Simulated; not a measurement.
In2O3, first-principles data

In₂O₃:
```xyz
10
Lattice="2.7543 1.5902 4.8545 -2.7543 1.5902 4.8545 0.0000 -3.1804 4.8545" Properties=species:S:1:pos:R:3 pbc="T T T"
In     0.0000     0.0000     2.0816
In     0.0000     0.0000    12.4818
In     0.0000     0.0000     5.2001
In     0.0000     0.0000     9.3633
O      0.8169    -1.7655     8.4953
O     -0.8169     1.7655     6.0681
O      1.1205     1.5902     8.4953
O     -1.1205    -1.5902     6.0681
O     -1.9374     0.1753     8.4953
O      1.9374    -0.1753     6.0681
```

Space group R-3c (No. 167), corundum; conventional cell a = 5.5087 Å, b = 5.5087 Å, c = 14.5634 Å, α = 90.00°, β = 90.00°, γ = 120.00°.

Method: plane-wave PAW r²SCAN. Geometry: relaxed at this level of theory. Other levels are named where they apply.

Cell and energy:

```yaml
volume_per_atom: 12.76 Å³
density: 7.23 g/cm³
Formation energy from the elements (no fitted shifts): -1.80 eV/atom
```

Electronic structure:

```yaml
band_gap: 1.80 eV (indirect)
valence_band_maximum: on the Γ–S0 line, 54 % of the way from Γ (k = 0.000, 0.198, -0.198 in fractions of the reciprocal vectors)
conduction_band_minimum: at Γ
smallest_direct_gap_on_the_standard_path: 1.83 eV
electron_effective_mass: 0.19 mₑ (isotropic)
Electron effective mass with spin–orbit coupling: 0.19 mₑ (isotropic)
hole_effective_mass: 0.70, 2.7, 16 mₑ (principal values)
Hole effective mass with spin–orbit coupling: 0.70, 2.7, 15 mₑ (principal values)
HSE06 gap on the r²SCAN cell: 2.73 eV
Gap with spin–orbit coupling: 1.80 eV
```

Mechanics:

```yaml
Bulk modulus (Birch–Murnaghan fit): 172 GPa
Pressure derivative B′: 4.0
Elastic constants (relaxed ions, GPa): C11 = 299, C12 = 157, C13 = 119, C14 = 8.2, C33 = 226, C44 = 66.3
mechanical_stability: stable (all eigenvalues of C positive)
hill_bulk_and_shear_moduli: 176 and 68.5 GPa
Young's modulus: 182 GPa
Poisson's ratio: 0.33
debye_temperature_from_the_elastic_constants: 440 K
```

Dielectric response:

```yaml
Electronic dielectric constant ε∞ (DFPT): 4.55 (xx = yy), 4.32 (zz)
Static dielectric constant ε0 (ions relaxed, cell fixed): 11.2 (xx = yy), 14.1 (zz)
Born charges (a third of the trace): In +3.35, O -2.24 e
```

Phonons:

```yaml
Highest zone-centre frequency (without LO–TO term): 610 cm^-1
zone_centre_stability: no imaginary mode at Γ
```

Charges:

```yaml
bader_charges: In +1.95, O -1.30 e
```

Measured values beside these (the calculation is for a static lattice, so differences also hold thermal and zero-point effects unless the basis says static lattice):

| quantity | measured | r²SCAN | basis and source |
|---|---|---|---|
| gap (eV) | 3.02 | 1.80 (1.80 with spin–orbit coupling); HSE06 2.73 | optical gap; temperature not stated; as given in Jiangang He, Cesare Franchini, Journal of Physics Condensed Matter (2017), arXiv:1706.08159 |

The workflow started from a Materials Project entry (that database holds measured and hypothetical structures alike); the Crystallography Open Database files this formula in space group No. 167, but the cells were not matched. It is not the phase usual at ambient conditions (space group No. 206). Symmetry was held in the r²SCAN relaxation. The references are the lowest solids computed at this level, not always the standard phases (solids in place of the gases). Scalar-relativistic: spin–orbit coupling is off unless named, which matters more the heavier the elements.

Potentials: the earlier of the program's two PAW sets. The files were generated under PBE; for other functionals the program regenerates the frozen cores, and for LDA and PBEsol the local potential too.
